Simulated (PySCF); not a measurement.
# C2H2Cl2: core binding energies at several levels of theory

How much do the core binding energies of C2H2Cl2 (`Cl/C=C\Cl`) depend on the level of theory, and what does each level cost?

The runs use PySCF 2.14.0, with density-fitted response routines of our own; the level of theory stands in each step. All values are computed, except where a source is named. Atoms are numbered from 0 throughout.

**Measured values to compare with.**

Wang, Chong, Molecules 2025, 30, 2887 (The role of exchange energy in modeling core-electron binding energies of strongly polar bonds) reports, for the gas: C1s binding energy of C1 292.27 eV.

How close the calculation comes is told below.

**1. The molecule as given**

6 atoms, charge 0, multiplicity 1; geometry from: GFN2-xTB. The atoms were then displaced at random by about 0.01 Å, so the start is not that level's minimum.

Bonds of the start (Å): Cl0–C1 1.71, C1–C2 1.34, C2–Cl3 1.69, C1–H4 1.08, C2–H5 1.06.

**2. Optimising the geometry at PBE0-D3(BJ)/def2-SVP**

The job: settings as JSON, then the geometry in Å.

```
{"job": {"xc": "PBE0", "basis": "def2-SVP", "d3": "d3bj", "grid": 1, "shake": 0.01, "kind": "geom"}, "charge": 0, "multiplicity": 1}
Cl     1.683340     1.162630     0.006930
C      0.649750    -0.200750    -0.008770
C     -0.688610    -0.143580    -0.012070
Cl    -1.524590     1.324480     0.006870
H      1.180440    -1.143060    -0.025840
H     -1.276170    -1.029740    -0.011790
```

The run is started by

```
OMP_NUM_THREADS=1 python probes_run.py task.json out
```

The driver reads the jobs from task.json and runs them one after another.

The program printed:

```text
step   0  E = -997.04512848  max force = 0.026822
step   1  E = -997.04635578  max force = 0.006209
step   2  E = -997.04625182  max force = 0.003978
step   3  E = -997.04642036  max force = 0.001984
step   4  E = -997.04643398  max force = 0.000845
step   5  E = -997.04643264  max force = 0.000595
step   6  E = -997.04644212  max force = 0.000093
optimisation converged
```

It took 8.1 s on 1 thread of Arm Neoverse V2, shared host; peak memory 0.32 GiB.

The steps of the relaxation: (the energy doesn't fall at every step)

| step | energy from step 0 (eV) | largest force component (eV/Å) |
| --- | --- | --- |
| 0 | 0.0000 | 1.3792 |
| 1 | -0.0334 | 0.3193 |
| 2 | -0.0306 | 0.2046 |
| 3 | -0.0352 | 0.1020 |
| 4 | -0.0355 | 0.0435 |
| 5 | -0.0355 | 0.0306 |
| 6 | -0.0357 | 0.0048 |

Close pairs (by a distance rule), those that changed most:

| bond | before (Å) | after (Å) | change (Å) |
| --- | --- | --- | --- |
| C2–H5 | 1.063 | 1.092 | +0.029 |
| C2–Cl3 | 1.690 | 1.712 | +0.023 |
| C1–H4 | 1.082 | 1.092 | +0.010 |
| C1–C2 | 1.340 | 1.334 | -0.005 |
| Cl0–C1 | 1.711 | 1.712 | +0.001 |

The next job starts from the end point, and lists it.

| at the end point | value |
| --- | --- |
| point group (found at 0.08 Å tolerance) | C2v |
| rotational constants (GHz, main isotopes) | 11.658, 2.510, 2.065 |
| dipole moment (D) | 1.80 |

**3. Core holes by ΔSCF: SCAN, X2C**

The job: settings as JSON, then the geometry in Å.

```
{"job": {"kind": "xps"}, "charge": 0, "multiplicity": 1}
Cl     1.290423     0.534227    -0.039533
C      0.210407    -0.793100     0.011065
C     -1.117799    -0.686543     0.077608
Cl    -1.971247     0.796912     0.123575
H      0.685080    -1.776211    -0.014891
H     -1.743187    -1.581254     0.107030
```

With the program's defaults for keys left out, this is: delta-SCF UKS SCAN, pcX-2 on the ionised atom, pcseg-1 elsewhere, spin-free X2C.

The program printed:

```text
ground state, core basis on atom 0 (Cl), 116 functions
  cycle   1  E = -1000.52580652  |g| = 2.29e-01
  cycle   2  E = -1000.53090335  |g| = 1.65e-01
  cycle   3  E = -1000.53687401  |g| = 5.06e-02
  cycle   4  E = -1000.53710425  |g| = 3.40e-02
  cycle   5  E = -1000.53741589  |g| = 8.64e-03
  cycle   6  E = -1000.53743291  |g| = 3.23e-03
  cycle   7  E = -1000.53743644  |g| = 6.07e-04
  cycle   8  E = -1000.53743781  |g| = 9.64e-05
  E(ground) = -1000.53202653 Eh
hole in Cl 1s of atom 0
  cycle   1  E = -895.31575469  |g| = 5.47e+00
  cycle   2  E = -894.31336593  |g| = 2.58e+00
  cycle   3  E = -891.13136931  |g| = 2.40e+00
  cycle   4  E = -896.38277571  |g| = 5.36e-01
  cycle   5  E = -896.32908439  |g| = 6.28e-01
  cycle   6  E = -896.54692907  |g| = 9.26e-02
  cycle   7  E = -896.55043211  |g| = 6.20e-02
  cycle   8  E = -896.55227852  |g| = 1.35e-02
  cycle   9  E = -896.55236664  |g| = 3.46e-03
  cycle  10  E = -896.55237250  |g| = 1.05e-03
  cycle  11  E = -896.55237289  |g| = 3.81e-04
  E(ion) = -896.55437504 Eh   <S^2> = 0.7525   hole on atom = 1.000   binding energy = 2829.376 eV
hole in Cl 2p of atom 0
  cycle   1  E = -992.45154277  |g| = 1.70e+00
  cycle   2  E = -991.24484140  |g| = 1.81e+00
  cycle   3  E = -992.32768433  |g| = 9.01e-01
  cycle   4  E = -992.86092430  |g| = 3.11e-01
  cycle   5  E = -992.89710909  |g| = 1.58e-01
  cycle   6  E = -992.90833805  |g| = 5.58e-02
  cycle   7  E = -992.90995316  |g| = 1.79e-02
  cycle   8  E = -992.91011980  |g| = 4.92e-03
  cycle   9  E = -992.91013057  |g| = 7.45e-04
  cycle  10  E = -992.91012866  |g| = 3.71e-04
  E(ion) = -992.91172515 Eh   <S^2> = 0.7515   hole on atom = 1.001   binding energy = 207.359 eV
  2p3/2 = 206.757 eV   2p1/2 = 208.412 eV
ground state, core basis on atom 1 (C), 105 functions
  cycle   1  E = -1000.35565576  |g| = 5.72e-02
  cycle   2  E = -1000.35551191  |g| = 2.71e-02
  cycle   3  E = -1000.35530357  |g| = 3.84e-02
  cycle   4  E = -1000.35571978  |g| = 5.85e-03
  cycle   5  E = -1000.35572999  |g| = 9.61e-04
  cycle   6  E = -1000.35572956  |g| = 1.80e-04
  E(ground) = -1000.36408100 Eh
hole in C 1s of atom 1
  cycle   1  E = -989.03153735  |g| = 1.51e+00
  cycle   2  E = -987.38862710  |g| = 2.32e+00
  cycle   3  E = -989.45541063  |g| = 5.19e-01
  cycle   4  E = -989.50286949  |g| = 4.40e-01
  cycle   5  E = -989.60568003  |g| = 1.48e-01
  cycle   6  E = -989.61575874  |g| = 3.12e-02
  cycle   7  E = -989.61638969  |g| = 1.42e-02
  cycle   8  E = -989.61659469  |g| = 6.38e-03
  cycle   9  E = -989.61668190  |g| = 4.07e-03
  cycle  10  E = -989.61671973  |g| = 2.26e-03
  cycle  11  E = -989.61672597  |g| = 6.95e-04
  cycle  12  E = -989.61672749  |g| = 1.82e-04
  E(ion) = -989.62101321 Eh   <S^2> = 0.8124   hole on atom = 1.000   binding energy = 292.334 eV
```

Run time: 5.2 s. Hardware: 1 thread of Arm Neoverse V2, shared host; peak memory 0.34 GiB.

Binding energies by hole, beside the orbital energy of the ground state; the difference holds orbital relaxation and, for a density functional, its self-interaction error:

| hole | stands for | environment | ΔSCF (eV; 2p as the shell's mean) | −ε (eV) | ⟨S²⟩ | measured (eV) |
| --- | --- | --- | --- | --- | --- | --- |
| Cl1s on Cl0 | Cl0, Cl3 | chlorine bonded to C | 2829.38 | 2764.2 | 0.753 | – |
| Cl2p on Cl0 | Cl0, Cl3 | chlorine bonded to C | 207.31 | 194.0 | 0.752 | – |
| C1s on C1 | C1, C2 | alkene CH | 292.33 | 275.8 | 0.812 | 292.27 |

Measured: gas; Wang, Chong, Molecules 2025, 30, 2887 (The role of exchange energy in modeling core-electron binding energies of strongly polar bonds).

Each hole run stands for the others of its class of like atoms.

With the spin-orbit splitting: Cl0 2p3/2 206.76, 2p1/2 208.41 eV. The table gives each 2p level as the mean over the whole 2p shell (two parts 2p3/2, one part 2p1/2), which differs a little from the single hole in the log.

**4. Core-electron binding energies: r2SCAN, X2C**

Same as in step 3 but for these lines:

```diff
@@ -1,2 +1,2 @@
-{"job": {"kind": "xps"}, "charge": 0, "multiplicity": 1}
+{"job": {"kind": "xps", "xc": "r2SCAN"}, "charge": 0, "multiplicity": 1}
 Cl     1.290423     0.534227    -0.039533
```

With the program's defaults for keys left out, this is: delta-SCF UKS r2SCAN, pcX-2 on the ionised atom, pcseg-1 elsewhere, spin-free X2C.

The program printed:

```text
ground state, core basis on atom 0 (Cl), 116 functions
  cycle   1  E = -1000.35859063  |g| = 2.19e-01
  cycle   2  E = -1000.36137687  |g| = 1.65e-01
  cycle   3  E = -1000.36710037  |g| = 6.90e-02
  cycle   4  E = -1000.36812200  |g| = 2.98e-02
  cycle   5  E = -1000.36834758  |g| = 8.78e-03
  cycle   6  E = -1000.36836653  |g| = 3.58e-03
  cycle   7  E = -1000.36837131  |g| = 4.48e-04
  E(ground) = -1000.37035435 Eh
hole in Cl 1s of atom 0
  cycle   1  E = -895.17471336  |g| = 5.46e+00
  cycle   2  E = -894.09823735  |g| = 2.58e+00
  cycle   3  E = -890.86843299  |g| = 2.44e+00
  cycle   4  E = -896.24149270  |g| = 5.33e-01
  cycle   5  E = -896.15121106  |g| = 6.77e-01
  cycle   6  E = -896.40449089  |g| = 9.05e-02
  cycle   7  E = -896.40727099  |g| = 6.52e-02
  cycle   8  E = -896.40930653  |g| = 1.45e-02
  cycle   9  E = -896.40941567  |g| = 1.85e-03
  cycle  10  E = -896.40941787  |g| = 5.15e-04
  cycle  11  E = -896.40941905  |g| = 7.95e-05
  E(ion) = -896.41017043 Eh   <S^2> = 0.7516   hole on atom = 1.000   binding energy = 2828.901 eV
hole in Cl 2p of atom 0
  cycle   1  E = -992.28970992  |g| = 1.65e+00
  cycle   2  E = -991.01063292  |g| = 1.82e+00
  cycle   3  E = -992.14930749  |g| = 9.16e-01
  cycle   4  E = -992.70364690  |g| = 2.97e-01
  cycle   5  E = -992.73365998  |g| = 1.66e-01
  cycle   6  E = -992.74602402  |g| = 6.00e-02
  cycle   7  E = -992.74792040  |g| = 1.59e-02
  cycle   8  E = -992.74804717  |g| = 4.00e-03
  cycle   9  E = -992.74805584  |g| = 6.57e-04
  cycle  10  E = -992.74805584  |g| = 2.26e-04
  E(ion) = -992.74941719 Eh   <S^2> = 0.7525   hole on atom = 1.001   binding energy = 207.376 eV
  2p3/2 = 206.652 eV   2p1/2 = 208.316 eV
ground state, core basis on atom 1 (C), 105 functions
  cycle   1  E = -1000.18569142  |g| = 6.44e-02
  cycle   2  E = -1000.18530759  |g| = 4.55e-02
  cycle   3  E = -1000.18538388  |g| = 4.18e-02
  cycle   4  E = -1000.18583432  |g| = 8.74e-03
  cycle   5  E = -1000.18585357  |g| = 1.24e-03
  cycle   6  E = -1000.18585654  |g| = 1.87e-04
  E(ground) = -1000.18759940 Eh
hole in C 1s of atom 1
  cycle   1  E = -988.86955667  |g| = 1.51e+00
  cycle   2  E = -987.16277885  |g| = 2.34e+00
  cycle   3  E = -989.27775861  |g| = 5.24e-01
  cycle   4  E = -989.32667728  |g| = 4.51e-01
  cycle   5  E = -989.43470835  |g| = 1.45e-01
  cycle   6  E = -989.44455806  |g| = 3.27e-02
  cycle   7  E = -989.44516015  |g| = 1.34e-02
  cycle   8  E = -989.44531419  |g| = 3.84e-03
  cycle   9  E = -989.44534163  |g| = 2.15e-03
  cycle  10  E = -989.44535515  |g| = 1.08e-03
  cycle  11  E = -989.44535866  |g| = 2.15e-04
  E(ion) = -989.44714452 Eh   <S^2> = 0.7928   hole on atom = 1.000   binding energy = 292.263 eV
```

Wall time 5.1 s (1 thread of Arm Neoverse V2, shared host); peak memory 0.34 GiB.

Binding energies by hole, beside the orbital energy of the ground state; the difference holds orbital relaxation and, for a density functional, its self-interaction error:

| hole | stands for | environment | ΔSCF (eV; 2p as the shell's mean) | −ε (eV) | ⟨S²⟩ | measured (eV) |
| --- | --- | --- | --- | --- | --- | --- |
| Cl1s on Cl0 | Cl0, Cl3 | chlorine bonded to C | 2828.90 | 2763.5 | 0.752 | – |
| Cl2p on Cl0 | Cl0, Cl3 | chlorine bonded to C | 207.21 | 193.8 | 0.753 | – |
| C1s on C1 | C1, C2 | alkene CH | 292.26 | 275.4 | 0.793 | 292.27 |

Measured: gas; Wang, Chong, Molecules 2025, 30, 2887 (The role of exchange energy in modeling core-electron binding energies of strongly polar bonds).

Each hole run stands for the others of its class of like atoms.

With the spin-orbit splitting: Cl0 2p3/2 206.65, 2p1/2 208.32 eV. The table gives each 2p level as the mean over the whole 2p shell (two parts 2p3/2, one part 2p1/2), which differs a little from the single hole in the log.

**5. Core-electron binding energies: B3LYP, X2C**

Same as in step 4 but for these lines:

```diff
@@ -1,2 +1,2 @@
-{"job": {"kind": "xps", "xc": "r2SCAN"}, "charge": 0, "multiplicity": 1}
+{"job": {"kind": "xps", "xc": "B3LYP"}, "charge": 0, "multiplicity": 1}
 Cl     1.290423     0.534227    -0.039533
```

With the program's defaults for keys left out, this is: delta-SCF UKS B3LYP, pcX-2 on the ionised atom, pcseg-1 elsewhere, spin-free X2C.

The program printed:

```text
ground state, core basis on atom 0 (Cl), 116 functions
  cycle   1  E = -1000.50615786  |g| = 2.29e-01
  cycle   2  E = -1000.50333317  |g| = 2.62e-01
  cycle   3  E = -1000.51971832  |g| = 5.85e-02
  cycle   4  E = -1000.52057853  |g| = 1.41e-02
  cycle   5  E = -1000.52062639  |g| = 3.76e-03
  cycle   6  E = -1000.52062926  |g| = 2.21e-03
  cycle   7  E = -1000.52063119  |g| = 4.35e-04
  E(ground) = -1000.52057714 Eh
hole in Cl 1s of atom 0
  cycle   1  E = -895.39020221  |g| = 5.52e+00
  cycle   2  E = -895.51557449  |g| = 2.30e+00
  cycle   3  E = -895.94855957  |g| = 1.11e+00
  cycle   4  E = -896.50976232  |g| = 4.70e-01
  cycle   5  E = -896.61083436  |g| = 2.07e-01
  cycle   6  E = -896.63048167  |g| = 2.30e-02
  cycle   7  E = -896.63072567  |g| = 8.28e-03
  cycle   8  E = -896.63076033  |g| = 6.98e-04
  cycle   9  E = -896.63076106  |g| = 2.32e-04
  E(ion) = -896.63069151 Eh   <S^2> = 0.7512   hole on atom = 1.000   binding energy = 2826.988 eV
hole in Cl 2p of atom 0
  cycle   1  E = -992.45573838  |g| = 1.66e+00
  cycle   2  E = -992.31129964  |g| = 1.34e+00
  cycle   3  E = -992.78892717  |g| = 4.49e-01
  cycle   4  E = -992.88688969  |g| = 2.23e-01
  cycle   5  E = -992.91034986  |g| = 5.41e-02
  cycle   6  E = -992.91178385  |g| = 1.12e-02
  cycle   7  E = -992.91184248  |g| = 2.58e-03
  cycle   8  E = -992.91184632  |g| = 1.15e-03
  cycle   9  E = -992.91184781  |g| = 3.56e-04
  E(ion) = -992.91175882 Eh   <S^2> = 0.7524   hole on atom = 1.001   binding energy = 207.046 eV
  2p3/2 = 206.335 eV   2p1/2 = 207.993 eV
ground state, core basis on atom 1 (C), 105 functions
  cycle   1  E = -1000.33721186  |g| = 4.31e-02
  cycle   2  E = -1000.33710823  |g| = 2.62e-02
  cycle   3  E = -1000.33714573  |g| = 2.31e-02
  cycle   4  E = -1000.33727886  |g| = 3.36e-03
  cycle   5  E = -1000.33728323  |g| = 5.45e-04
  cycle   6  E = -1000.33728204  |g| = 5.76e-05
  E(ground) = -1000.33722121 Eh
hole in C 1s of atom 1
  cycle   1  E = -989.01715720  |g| = 1.52e+00
  cycle   2  E = -987.75922616  |g| = 2.18e+00
  cycle   3  E = -989.49418206  |g| = 4.23e-01
  cycle   4  E = -989.54406463  |g| = 2.95e-01
  cycle   5  E = -989.58945648  |g| = 9.63e-02
  cycle   6  E = -989.59371728  |g| = 1.18e-02
  cycle   7  E = -989.59381639  |g| = 5.03e-03
  cycle   8  E = -989.59384439  |g| = 2.22e-03
  cycle   9  E = -989.59385537  |g| = 1.09e-03
  cycle  10  E = -989.59386073  |g| = 4.85e-04
  E(ion) = -989.59378421 Eh   <S^2> = 0.7742   hole on atom = 1.000   binding energy = 292.344 eV
```

Run time: 6.1 s. Hardware: 1 thread of Arm Neoverse V2, shared host; peak memory 0.41 GiB.

The holes in one table. −ε is the ground-state orbital energy:

| hole | stands for | environment | ΔSCF (eV; 2p as the shell's mean) | −ε (eV) | ⟨S²⟩ | measured (eV) |
| --- | --- | --- | --- | --- | --- | --- |
| Cl1s on Cl0 | Cl0, Cl3 | chlorine bonded to C | 2826.99 | 2772.6 | 0.751 | – |
| Cl2p on Cl0 | Cl0, Cl3 | chlorine bonded to C | 206.89 | 196.8 | 0.752 | – |
| C1s on C1 | C1, C2 | alkene CH | 292.34 | 279.1 | 0.774 | 292.27 |

Measured: gas; Wang, Chong, Molecules 2025, 30, 2887 (The role of exchange energy in modeling core-electron binding energies of strongly polar bonds).

Each hole run stands for the others of its class of like atoms.

With the spin-orbit splitting: Cl0 2p3/2 206.34, 2p1/2 207.99 eV. The table gives each 2p level as the mean over the whole 2p shell (two parts 2p3/2, one part 2p1/2), which differs a little from the single hole in the log.

**6. Core holes by ΔSCF: PBE0, X2C**

Same as in step 5 but for these lines:

```diff
@@ -1,2 +1,2 @@
-{"job": {"kind": "xps", "xc": "B3LYP"}, "charge": 0, "multiplicity": 1}
+{"job": {"kind": "xps", "xc": "PBE0"}, "charge": 0, "multiplicity": 1}
 Cl     1.290423     0.534227    -0.039533
```

With the program's defaults for keys left out, this is: delta-SCF UKS PBE0, pcX-2 on the ionised atom, pcseg-1 elsewhere, spin-free X2C.

The program printed:

```text
ground state, core basis on atom 0 (Cl), 116 functions
  cycle   1  E = -1000.07171174  |g| = 2.34e-01
  cycle   2  E = -1000.06759894  |g| = 2.73e-01
  cycle   3  E = -1000.08643947  |g| = 4.86e-02
  cycle   4  E = -1000.08702895  |g| = 1.15e-02
  cycle   5  E = -1000.08706080  |g| = 2.77e-03
  cycle   6  E = -1000.08706097  |g| = 1.63e-03
  cycle   7  E = -1000.08706219  |g| = 3.73e-04
  E(ground) = -1000.08719726 Eh
hole in Cl 1s of atom 0
  cycle   1  E = -894.97836240  |g| = 5.51e+00
  cycle   2  E = -895.44147475  |g| = 2.08e+00
  cycle   3  E = -895.86829898  |g| = 8.27e-01
  cycle   4  E = -896.13362138  |g| = 3.96e-01
  cycle   5  E = -896.21146516  |g| = 1.31e-01
  cycle   6  E = -896.21912324  |g| = 1.84e-02
  cycle   7  E = -896.21925726  |g| = 8.98e-03
  cycle   8  E = -896.21929522  |g| = 2.22e-03
  cycle   9  E = -896.21929918  |g| = 3.51e-04
  E(ion) = -896.21941768 Eh   <S^2> = 0.7512   hole on atom = 1.000   binding energy = 2826.386 eV
hole in Cl 2p of atom 0
  cycle   1  E = -992.02868041  |g| = 1.65e+00
  cycle   2  E = -992.05095564  |g| = 1.19e+00
  cycle   3  E = -992.41805583  |g| = 3.37e-01
  cycle   4  E = -992.46842840  |g| = 1.79e-01
  cycle   5  E = -992.48397728  |g| = 3.79e-02
  cycle   6  E = -992.48467034  |g| = 8.05e-03
  cycle   7  E = -992.48469862  |g| = 2.46e-03
  cycle   8  E = -992.48470109  |g| = 1.06e-03
  cycle   9  E = -992.48470241  |g| = 2.57e-04
  E(ion) = -992.48479789 Eh   <S^2> = 0.7529   hole on atom = 1.001   binding energy = 206.872 eV
  2p3/2 = 206.166 eV   2p1/2 = 207.819 eV
ground state, core basis on atom 1 (C), 105 functions
  cycle   1  E = -999.90361104  |g| = 5.98e-02
  cycle   2  E = -999.90353311  |g| = 2.67e-02
  cycle   3  E = -999.90354301  |g| = 2.59e-02
  cycle   4  E = -999.90371462  |g| = 2.92e-03
  cycle   5  E = -999.90371658  |g| = 6.06e-04
  cycle   6  E = -999.90371687  |g| = 8.14e-05
  E(ground) = -999.90404661 Eh
hole in C 1s of atom 1
  cycle   1  E = -988.60163908  |g| = 1.52e+00
  cycle   2  E = -987.57630759  |g| = 2.03e+00
  cycle   3  E = -989.08922395  |g| = 4.02e-01
  cycle   4  E = -989.14652834  |g| = 2.31e-01
  cycle   5  E = -989.17440650  |g| = 8.30e-02
  cycle   6  E = -989.17762755  |g| = 9.80e-03
  cycle   7  E = -989.17772537  |g| = 4.64e-03
  cycle   8  E = -989.17776444  |g| = 2.73e-03
  cycle   9  E = -989.17778915  |g| = 1.32e-03
  cycle  10  E = -989.17779530  |g| = 4.95e-04
  E(ion) = -989.17811543 Eh   <S^2> = 0.7853   hole on atom = 1.000   binding energy = 291.867 eV
```

It took 5.9 s on 1 thread of Arm Neoverse V2, shared host; peak memory 0.41 GiB.

Binding energies by hole, beside the orbital energy of the ground state; the difference holds orbital relaxation and, for a density functional, its self-interaction error:

| hole | stands for | environment | ΔSCF (eV; 2p as the shell's mean) | −ε (eV) | ⟨S²⟩ | measured (eV) |
| --- | --- | --- | --- | --- | --- | --- |
| Cl1s on Cl0 | Cl0, Cl3 | chlorine bonded to C | 2826.39 | 2777.7 | 0.751 | – |
| Cl2p on Cl0 | Cl0, Cl3 | chlorine bonded to C | 206.72 | 198.1 | 0.753 | – |
| C1s on C1 | C1, C2 | alkene CH | 291.87 | 280.6 | 0.785 | 292.27 |

Measured: gas; Wang, Chong, Molecules 2025, 30, 2887 (The role of exchange energy in modeling core-electron binding energies of strongly polar bonds).

Each hole run stands for the others of its class of like atoms.

With the spin-orbit splitting: Cl0 2p3/2 206.17, 2p1/2 207.82 eV. The table gives each 2p level as the mean over the whole 2p shell (two parts 2p3/2, one part 2p1/2), which differs a little from the single hole in the log.

[end of part 1 of 3]
